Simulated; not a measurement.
# BHO (singlet): wave-function methods side by side at distance B1–O2 = 2.574 Å, cc-pVDZ

Aim: climb from Hartree-Fock through coupled cluster and multireference methods for BHO (singlet) at one geometry and basis, and see what each rung misses.

Program: an electronic-structure code, Gaussian basis. Level of theory: cc-pVDZ, core rule «outside noble gas», up to 2 orbitals frozen. These are calculated values, not measurements.

To be run: UHF; CCSD(T) on RHF; CCSD(T) on UHF; BCCD(T) on RHF; CISD; CCSDT(Q) on RHF; CCSDT(Q) on UHF; CASSCF and MRCISD+Q, 2 electrons in 2 orbitals; CASSCF and NEVPT2, 2 electrons in 2 orbitals; CASSCF and MRCISD+Q, 10 electrons in 9 orbitals; CASSCF and NEVPT2, 10 electrons in 9 orbitals.

33 further runs of the same task are left out: 6 for a known fault of the program, 18 that didn't finish, 9 set aside as unsound or not needed.

## (1) What is computed

The geometry derives from a PBE0/def2-TZVP stationary point (not a proven minimum). One bond is set to the value named and the two fragments are kept rigid.

3 atoms, charge 0, spin multiplicity 1.

Atoms are counted from 1 here; the program's logs count them from 0.

Bond lengths: B1–H3 1.173 Å.

In the tables R marks a restricted determinant and U an unrestricted one; 'pair' is the active space of 2 electrons in 2 orbitals; 'valence' is the active space of 10 electrons in 9 orbitals; energies count from the table's Hartree-Fock row.

## (2) UHF

Input file in.yaml:

```yaml
crystal:
  periodic: [false, false, false]
  atoms:
    - {symbol: B, position_ang: [0.000000, 0.000000, 0.467098]}
    - {symbol: O, position_ang: [0.000000, 0.000000, -2.106902]}
    - {symbol: H, position_ang: [0.000000, 0.000000, 1.639805]}
basis:
  gaussian: {orbitals: cc-pVDZ}
magnetization: {spin_polarized: true, initial_magnetization: 0}
hamiltonian: {xc: hf}
output: {orbitals: {seedname: orbitals}}
```

Started as:

```
$ dft run in.yaml --threads 1 --pin off --events-out ev --progress --plain --max-ram 2393MiB
```

Standard output:

```text
Functional definition: HF
  name "HF"
  cite "Fock, Z. Phys. 61, 126 (1930) doi:10.1007/BF01340294"
  parent pbe
  exchange = exact_x
  correlation = 0
304 factors; integrals over basis functions are off by at most 6.7e-4 eV
mean field evaluation 1: about -2692.7051 eV, gradient 4.8e1 eV
mean field evaluation 2: about -2692.7050 eV, gradient 4.8e1 eV
mean field evaluation 4: about -2703.8465 eV, gradient 3.2e1 eV
mean field evaluation 8: about -2715.9988 eV, gradient 9.6e-1 eV
mean field evaluation 16: about -2716.3330 eV, gradient 2.1e0 eV
mean field evaluation 32: about -2717.9840 eV, gradient 3.8e-6 eV
mean field evaluation 64: about -2718.5998 eV, gradient 1.7e-2 eV
mean field evaluation 96: about -2718.4454 eV, gradient 3.8e-1 eV
mean field evaluation 128: about -2718.2335 eV, gradient 7.8e-1 eV
mean field evaluation 160: about -2717.6642 eV, gradient 3.0e-1 eV
mean field evaluation 192: about -2718.3820 eV, gradient 2.3e0 eV
mean field evaluation 224: about -2718.2605 eV, gradient 8.5e-1 eV
mean field evaluation 256: about -2717.3241 eV, gradient 8.3e0 eV
mean field evaluation 288: about -2717.3895 eV, gradient 5.4e0 eV
mean field -2718.59979236 eV, -99.9066996360 hartree, gradient 1.9e-6 eV, S^2 1.922840; 13 other end points of the search recorded, 0 dependent functions left out
reference -2718.59979236 eV, -99.9066996360 hartree; 7, 7 occupied and 26, 26 virtual orbitals, 304 factors
Total energy: -2718.59979236 eV, -99.9066996360 hartree
```

It took 1.3 s on 1 thread of Intel Xeon Platinum 8259CL at 2.50GHz, shared host.

From the report: ⟨S²⟩ of the determinant 1.923 (pure singlet: 0.00). The determinant is far from a pure spin state, so its energy mixes those of several spin states (harmless only where they are near-degenerate, as at dissociation).

The unrestricted solution breaks the spin symmetry, so the restricted determinant is unstable here.

## (3) CCSD(T) on RHF

Changes to in.yaml since step 2:

```diff
@@ -8,4 +8,3 @@
   gaussian: {orbitals: cc-pVDZ}
-magnetization: {spin_polarized: true, initial_magnetization: 0}
-hamiltonian: {xc: hf}
-output: {orbitals: {seedname: orbitals}}
+magnetization: {spin_polarized: false}
+correlation: {method: ccsd_t, electrons: outside_noble_gas}
```

Same command.

Standard output (excerpt; [...] marks lines left out):

```text
Functional definition: HF
  name "HF"
  cite "Fock, Z. Phys. 61, 126 (1930) doi:10.1007/BF01340294"
  parent pbe
[...]
304 factors; integrals over basis functions are off by at most 6.7e-4 eV
[...]
mean field -2716.00491708 eV, -99.8113397286 hartree, gradient 2.9e-6 eV, S^2 0.000000; 6 other end points of the search recorded, 0 dependent functions left out; unrestricted orbitals would lower it
[...]
determinant -2716.00491708 eV, -99.8113397286 hartree, with singles and doubles -2722.62156722 eV, -100.0544971361 hartree
determinant -2714.62465725 eV, -99.7606161154 hartree, with singles and doubles -2721.23594085 eV, -100.0035763062 hartree
unrestricted determinant -2717.98398316 eV, -99.8840690655 hartree, S^2 1.4784
2 core orbitals not correlated: weight in the atoms' cores, before any rotation towards them, 1.000 or more for the frozen orbitals, at most 0.000 for the correlated occupied ones
reference -2716.00491708 eV, -99.8113397286 hartree; 5, 5 occupied and 26, 26 virtual orbitals, 304 factors
second order -5.23201655 eV of doubles, -0.00000000 eV of singles
cycle   1  -6.62796764 eV  change   -1.1e-2 eV  update   2.0e-2
[...]
cycle  16  -6.99588349 eV  change    7.2e-6 eV  update   4.4e-6
perturbative correction -0.75764509 eV, -0.0278429435 hartree
WARN: the results are in doubt because among natural orbitals the method converges to other amplitudes
Total energy: -2723.75844566 eV, -100.0962766483 hartree
In doubt: among natural orbitals the method converges to other amplitudes
```

Wall time 1 s (1 thread of Intel Xeon Platinum 8259CL at 2.50GHz, shared host).

From the report: correlation -7.7535 eV; T1 0.108; largest double amplitude 0.22. The program marks this result as in doubt; its last lines say why.

## (4) CCSD(T) on UHF

Changes to in.yaml since step 3:

```diff
@@ -8,3 +8,3 @@
   gaussian: {orbitals: cc-pVDZ}
-magnetization: {spin_polarized: false}
+magnetization: {spin_polarized: true, initial_magnetization: 0}
 correlation: {method: ccsd_t, electrons: outside_noble_gas}
```

Same command.

Standard output (excerpt; [...] marks lines left out):

```text
Functional definition: HF
  name "HF"
  cite "Fock, Z. Phys. 61, 126 (1930) doi:10.1007/BF01340294"
  parent pbe
[...]
304 factors; integrals over basis functions are off by at most 6.7e-4 eV
[...]
mean field -2718.59979236 eV, -99.9066996360 hartree, gradient 1.9e-6 eV, S^2 1.922840; 34 other end points of the search recorded, 0 dependent functions left out
determinant -2718.59979236 eV, -99.9066996360 hartree, with singles and doubles -2723.45622073 eV, -100.0851700871 hartree
determinant -2718.50802138 eV, -99.9033271148 hartree, with singles and doubles -2723.33296777 eV, -100.0806406241 hartree
determinant -2718.23971376 eV, -99.8934669917 hartree, with singles and doubles -2723.01917003 eV, -100.0691087700 hartree
determinant -2717.98398317 eV, -99.8840690656 hartree, with singles and doubles -2723.56845580 eV, -100.0892946496 hartree
[...]
determinant -2717.98398317 eV, -99.8840690656 hartree, with singles and doubles -2723.73333981 eV, -100.0953540254 hartree
determinant -2717.66650608 eV, -99.8724019978 hartree, with singles and doubles -2723.69934594 eV, -100.0941047735 hartree
2 core orbitals not correlated: weight in the atoms' cores, before any rotation towards them, 1.000 or more for the frozen orbitals, at most 0.000 for the correlated occupied ones
reference -2717.98398317 eV, -99.8840690656 hartree; 5, 5 occupied and 26, 26 virtual orbitals, 304 factors
second order -4.21042171 eV of doubles, -0.00000000 eV of singles
cycle   1  -5.74935300 eV  change    3.6e-6 eV  update   5.6e-6
[...]
cycle   4  -5.74933248 eV  change    4.3e-6 eV  update   2.1e-6
perturbative correction -0.28504180 eV, -0.0104750928 hartree
WARN: the results are in doubt because among natural orbitals full CI differs from the method by +0.668 eV
Total energy: -2724.01835744 eV, -100.1058282300 hartree
In doubt: among natural orbitals full CI differs from the method by +0.668 eV
```

Run time: 9.5 s. Hardware: 1 thread of Intel Xeon Platinum 8259CL at 2.50GHz, shared host.

From the report: ⟨S²⟩ of the determinant 1.478 (pure singlet: 0.00); correlation -6.0344 eV; T1 0.079; largest double amplitude 0.26. The determinant is far from a pure spin state, so its energy mixes those of several spin states (harmless only where they are near-degenerate, as at dissociation). The program marks this result as in doubt; its last lines say why.

## (5) BCCD(T) on RHF

Changes to in.yaml since step 4:

```diff
@@ -8,3 +8,3 @@
   gaussian: {orbitals: cc-pVDZ}
-magnetization: {spin_polarized: true, initial_magnetization: 0}
-correlation: {method: ccsd_t, electrons: outside_noble_gas}
+magnetization: {spin_polarized: false}
+correlation: {method: bccd_t, electrons: outside_noble_gas}
```

Same command.

Standard output (excerpt; [...] marks lines left out):

```text
Functional definition: HF
  name "HF"
  cite "Fock, Z. Phys. 61, 126 (1930) doi:10.1007/BF01340294"
  parent pbe
[...]
304 factors; integrals over basis functions are off by at most 6.7e-4 eV
[...]
mean field -2716.00491708 eV, -99.8113397286 hartree, gradient 2.9e-6 eV, S^2 0.000000; 6 other end points of the search recorded, 0 dependent functions left out; unrestricted orbitals would lower it
[...]
determinant -2716.00491708 eV, -99.8113397286 hartree, with singles and doubles -2722.62156722 eV, -100.0544971361 hartree
determinant -2714.62465725 eV, -99.7606161154 hartree, with singles and doubles -2721.23594085 eV, -100.0035763062 hartree
unrestricted determinant -2717.98398316 eV, -99.8840690655 hartree, S^2 1.4784
2 core orbitals not correlated: weight in the atoms' cores, before any rotation towards them, 1.000 or more for the frozen orbitals, at most 0.000 for the correlated occupied ones
reference -2716.00491708 eV, -99.8113397286 hartree; 5, 5 occupied and 26, 26 virtual orbitals, 304 factors
second order -5.23201655 eV of doubles, -0.00000000 eV of singles
cycle   1  -6.62910587 eV  change   -1.2e-2 eV  update   4.1e-2
[...]
cycle  22  -6.45109101 eV  change   -2.7e-6 eV  update   1.3e-6
perturbative correction -0.74050882 eV, -0.0272131972 hartree
WARN: the results are in doubt because among natural orbitals full CI differs from the method by -0.762 eV
Total energy: -2723.19651691 eV, -100.0756261476 hartree
In doubt: among natural orbitals full CI differs from the method by -0.762 eV
```

It took 1.6 s on 1 thread of Intel Xeon Platinum 8259CL at 2.50GHz, shared host.

From the report: correlation -7.1916 eV; largest double amplitude 0.13. Mind the lines of doubt at the end of the log.

## (6) CISD

Changes to in.yaml since step 5:

```diff
@@ -8,3 +8,2 @@
   gaussian: {orbitals: cc-pVDZ}
-magnetization: {spin_polarized: false}
-correlation: {method: bccd_t, electrons: outside_noble_gas}
+correlation: {active_space: {ras: {orbitals: [5, 0, 26], electrons: 10, max_holes: 2, max_particles: 2}, fixed_orbitals: true}}
```

Launched as before.

Standard output:

```text
Functional definition: HF
  name "HF"
  cite "Fock, Z. Phys. 61, 126 (1930) doi:10.1007/BF01340294"
  parent pbe
  exchange = exact_x
  correlation = 0
304 factors; integrals over basis functions are off by at most 6.7e-4 eV
mean field evaluation 1: about -2692.7051 eV, gradient 6.8e1 eV
mean field evaluation 2: about -2692.7050 eV, gradient 6.8e1 eV
mean field evaluation 4: about -2703.8465 eV, gradient 4.5e1 eV
mean field evaluation 8: about -2715.9988 eV, gradient 1.4e0 eV
mean field evaluation 16: about -2711.6980 eV, gradient 3.0e1 eV
mean field evaluation 32: about -2715.2957 eV, gradient 4.3e0 eV
mean field evaluation 64: about -2711.6126 eV, gradient 2.7e1 eV
mean field -2716.00491708 eV, -99.8113397286 hartree, gradient 2.9e-6 eV, S^2 0.000000; 6 other end points of the search recorded, 0 dependent functions left out
reference -2716.00491708 eV, -99.8113397286 hartree; 7, 7 occupied and 26, 26 virtual orbitals, 304 factors
state -2722.07628180 eV, -100.0344582665 hartree
Total energy: -2722.07628180 eV, -100.0344582665 hartree
```

Run time: 1.1 s. Hardware: 1 thread of Intel Xeon Platinum 8259CL at 2.50GHz, shared host.

From the report: 6,483 determinants.

## (7) CCSDT(Q) on RHF

Changes to in.yaml since step 6:

```diff
@@ -8,2 +8,3 @@
   gaussian: {orbitals: cc-pVDZ}
-correlation: {active_space: {ras: {orbitals: [5, 0, 26], electrons: 10, max_holes: 2, max_particles: 2}, fixed_orbitals: true}}
+magnetization: {spin_polarized: false}
+correlation: {method: ccsdt_q, electrons: outside_noble_gas}
```

Launched as before.

Standard output (excerpt; [...] marks lines left out):

```text
Functional definition: HF
  name "HF"
  cite "Fock, Z. Phys. 61, 126 (1930) doi:10.1007/BF01340294"
  parent pbe
[...]
535 factors; integrals over basis functions are off by at most 1.6e-7 eV
[...]
mean field -2716.00497319 eV, -99.8113417906 hartree, gradient 2.9e-6 eV, S^2 0.000000; 6 other end points of the search recorded, 0 dependent functions left out; unrestricted orbitals would lower it
[...]
determinant -2716.00497319 eV, -99.8113417906 hartree, with singles and doubles -2722.62163211 eV, -100.0544995207 hartree
determinant -2714.62468872 eV, -99.7606172718 hartree, with singles and doubles -2721.23596392 eV, -100.0035771541 hartree
unrestricted determinant -2717.98403318 eV, -99.8840709037 hartree, S^2 1.4784
2 core orbitals not correlated: weight in the atoms' cores, before any rotation towards them, 1.000 or more for the frozen orbitals, at most 0.000 for the correlated occupied ones
reference -2716.00497319 eV, -99.8113417906 hartree; 5, 5 occupied and 26, 26 virtual orbitals, 535 factors
second order -5.23203918 eV of doubles, -0.00000000 eV of singles
cycle   1  -5.98782462 eV  change   -7.6e-1 eV  update   1.1e-1
[...]
cycle   4  -6.57855401 eV  change    5.4e-7 eV  update   4.8e-7
perturbative correction -0.05758982 eV, -0.0021163870 hartree
WARN: the results are in doubt because among natural orbitals full CI differs from the method by -1.089 eV
Total energy: -2722.64111702 eV, -100.0552155782 hartree
In doubt: among natural orbitals full CI differs from the method by -1.089 eV
```

It took 9.5 s on 1 thread of Intel Xeon Platinum 8259CL at 2.50GHz, shared host.

From the report: correlation -6.6361 eV; T1 0.059; largest double amplitude 0.29. The program marks this result as in doubt; its last lines say why.

## (8) CCSDT(Q) on UHF

Changes to in.yaml since step 7:

```diff
@@ -8,3 +8,3 @@
   gaussian: {orbitals: cc-pVDZ}
-magnetization: {spin_polarized: false}
+magnetization: {spin_polarized: true, initial_magnetization: 0}
 correlation: {method: ccsdt_q, electrons: outside_noble_gas}
```

Launched as before.

Standard output (excerpt; [...] marks lines left out):

```text
Functional definition: HF
  name "HF"
  cite "Fock, Z. Phys. 61, 126 (1930) doi:10.1007/BF01340294"
  parent pbe
[...]
535 factors; integrals over basis functions are off by at most 1.6e-7 eV
[...]
mean field -2718.59984541 eV, -99.9067015858 hartree, gradient 1.9e-6 eV, S^2 1.922840; 39 other end points of the search recorded, 0 dependent functions left out
determinant -2718.59984541 eV, -99.9067015858 hartree, with singles and doubles -2723.45627660 eV, -100.0851721401 hartree
determinant -2718.50807707 eV, -99.9033291615 hartree, with singles and doubles -2723.33302274 eV, -100.0806426442 hartree
determinant -2718.23973713 eV, -99.8934678505 hartree, with singles and doubles -2723.01919233 eV, -100.0691095894 hartree
determinant -2717.98403334 eV, -99.8840709094 hartree, with singles and doubles -2723.56850708 eV, -100.0892965343 hartree
[...]
determinant -2717.98403334 eV, -99.8840709094 hartree, with singles and doubles -2723.73339412 eV, -100.0953560209 hartree
determinant -2717.66655131 eV, -99.8724036602 hartree, with singles and doubles -2723.69939894 eV, -100.0941067213 hartree
2 core orbitals not correlated: weight in the atoms' cores, before any rotation towards them, 1.000 or more for the frozen orbitals, at most 0.000 for the correlated occupied ones
reference -2717.98403334 eV, -99.8840709094 hartree; 5, 5 occupied and 26, 26 virtual orbitals, 535 factors
second order -4.21043607 eV of doubles, -0.00000000 eV of singles
cycle   1  -4.91197380 eV  change   -7.0e-1 eV  update   7.9e-2
[...]
cycle  69  -6.39508483 eV  change   -3.7e-7 eV  update   9.8e-7
perturbative correction -0.06005547 eV, -0.0022069980 hartree
WARN: the results are in doubt because among natural orbitals full CI differs from the method by +0.694 eV
Total energy: -2724.43917364 eV, -100.1212929401 hartree
In doubt: among natural orbitals full CI differs from the method by +0.694 eV
```

It took 43 s on 1 thread of Intel Xeon Platinum 8259CL at 2.50GHz, shared host.

From the report: ⟨S²⟩ of the determinant 1.478 (pure singlet: 0.00); correlation -6.4551 eV; T1 0.095; largest double amplitude 0.71. The determinant is far from a pure spin state, so its energy mixes those of several spin states (harmless only where they are near-degenerate, as at dissociation). Mind the lines of doubt at the end of the log.

## (9) CASSCF and MRCISD+Q, 2 electrons in 2 orbitals

Changes to in.yaml since step 8:

```diff
@@ -8,3 +8,2 @@
   gaussian: {orbitals: cc-pVDZ}
-magnetization: {spin_polarized: true, initial_magnetization: 0}
-correlation: {method: ccsdt_q, electrons: outside_noble_gas}
+correlation: {method: fic_mrcisd_q, electrons: outside_noble_gas, active_space: {window: {electrons: 2, orbitals: 2}}}
```

Same command.

Standard output (excerpt; [...] marks lines left out):

```text
Functional definition: HF
  name "HF"
  cite "Fock, Z. Phys. 61, 126 (1930) doi:10.1007/BF01340294"
  parent pbe
[...]
304 factors; integrals over basis functions are off by at most 6.7e-4 eV
[...]
mean field -2716.00491708 eV, -99.8113397286 hartree, gradient 2.9e-6 eV, S^2 0.000000; 6 other end points of the search recorded, 0 dependent functions left out; unrestricted orbitals would lower it
reference -2716.00491708 eV, -99.8113397286 hartree; 7, 7 occupied and 26, 26 virtual orbitals, 304 factors
state -2716.53648736 eV, -99.8308745759 hartree
contracted CI cycle   1: correlation 0.00000000 eV, 0.0000000000 hartree, residual 2.30e1 eV
contracted CI cycle   2: correlation -5.40708937 eV, -0.1987068693 hartree, residual 3.50e0 eV
contracted CI cycle   3: correlation -5.60255566 eV, -0.2058901228 hartree, residual 1.71e0 eV
contracted CI cycle   4: correlation -5.65481752 eV, -0.2078107109 hartree, residual 7.50e-1 eV
[...]
contracted CI cycle  11: correlation -5.68309811 eV, -0.2088500036 hartree, residual 4.35e-2 eV
contracted CI cycle  12: correlation -5.68314389 eV, -0.2088516857 hartree, residual 2.27e-2 eV
contracted CI cycle  13: correlation -5.68315350 eV, -0.2088520389 hartree, residual 9.16e-3 eV
contracted CI cycle  14: correlation -5.68315513 eV, -0.2088520990 hartree, residual 4.51e-3 eV
contracted CI cycle  15: correlation -5.68315565 eV, -0.2088521180 hartree, residual 2.88e-3 eV
contracted CI cycle  16: correlation -5.68315596 eV, -0.2088521294 hartree, residual 2.29e-3 eV
contracted CI cycle  17: correlation -5.68315609 eV, -0.2088521339 hartree, residual 1.22e-3 eV
state -2716.48409677 eV, -99.8289492571 hartree; corrected -2722.93392738 eV, -100.0659761602 hartree
state -2716.48708654 eV, -99.8290591291 hartree; corrected -2722.96491746 eV, -100.0671150247 hartree
WARN: the results are in doubt because another end's mean lies 0.049 eV lower, and its corrected mean 0.073 eV higher
Total energy: -2722.96491746 eV, -100.0671150247 hartree
In doubt: another end's mean lies 0.049 eV lower, and its corrected mean 0.073 eV higher
```

Run time: 2.5 s. Hardware: 1 thread of Intel Xeon Platinum 8259CL at 2.50GHz, shared host.

From the report: 4 determinants; active occupations 1.98, 0.02. The program marks this result as in doubt; its last lines say why.

## (10) CASSCF and NEVPT2, 2 electrons in 2 orbitals

Changes to in.yaml since step 9:

```diff
@@ -8,2 +8,2 @@
   gaussian: {orbitals: cc-pVDZ}
-correlation: {method: fic_mrcisd_q, electrons: outside_noble_gas, active_space: {window: {electrons: 2, orbitals: 2}}}
+correlation: {method: sc_nevpt2, electrons: outside_noble_gas, active_space: {window: {electrons: 2, orbitals: 2}}}
```

The command is unchanged.

Standard output (excerpt; [...] marks lines left out):

```text
Functional definition: HF
  name "HF"
  cite "Fock, Z. Phys. 61, 126 (1930) doi:10.1007/BF01340294"
  parent pbe
[...]
304 factors; integrals over basis functions are off by at most 6.7e-4 eV
[...]
mean field -2716.00491708 eV, -99.8113397286 hartree, gradient 2.9e-6 eV, S^2 0.000000; 6 other end points of the search recorded, 0 dependent functions left out; unrestricted orbitals would lower it
reference -2716.00491708 eV, -99.8113397286 hartree; 7, 7 occupied and 26, 26 virtual orbitals, 304 factors
state -2716.53648736 eV, -99.8308745759 hartree
state -2716.53648736 eV, -99.8308745759 hartree; corrected -2721.50275575 eV, -100.0133815730 hartree
state -2716.48708654 eV, -99.8290591291 hartree
state -2716.48708654 eV, -99.8290591291 hartree; corrected -2721.19327864 eV, -100.0020084988 hartree
state -2716.53648736 eV, -99.8308745759 hartree; corrected -2721.50275575 eV, -100.0133815730 hartree
state -2716.48409677 eV, -99.8289492571 hartree
state -2716.48409677 eV, -99.8289492571 hartree; corrected -2721.22161958 eV, -100.0030500092 hartree
state -2716.53648736 eV, -99.8308745759 hartree; corrected -2721.50275575 eV, -100.0133815730 hartree
the orbitals are reached from those of the next higher spin: the first search ends at -2716.48682246 eV, -99.8290494243 hartree
Total energy: -2721.50275575 eV, -100.0133815730 hartree
```

Run time: 1.8 s. Hardware: 1 thread of Intel Xeon Platinum 8259CL at 2.50GHz, shared host.

From the report: 2 determinants; active occupations 1.57, 0.43.

[end of part 1 of 2]
